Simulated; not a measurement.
For rock-salt SrTe, PBE-D3(BJ) (plane waves, PAW) gives:

lattice constant a: 6.615 Å
enthalpy of formation: -1.768 eV/atom

What does r²SCAN (plane waves, PAW) give for the same quantities?


- lattice constant a: 6.706 Å (increases by 1.4 %)
- formation enthalpy: -2.044 eV/atom (moves by -0.276 eV/atom)

For comparison: lattice constant a 6.659 Å (measured, temperature not stated, not corrected to a static lattice, our sources range from 6.640 to 6.659; as tabulated in Roshan et al. (2021), arXiv:2110.13857).

Changes are worked out from the printed values.

Unless a cell is named, each level is at its own relaxed cell (PBE-D3(BJ) 36.18, r²SCAN 37.69 Å³/atom).

Levels without +SOC leave out spin–orbit coupling, which shifts energies and cells of such heavy elements.

The program's density-functional and Hartree–Fock values are scalar-relativistic unless marked +SOC, with PAW data made under PBE.
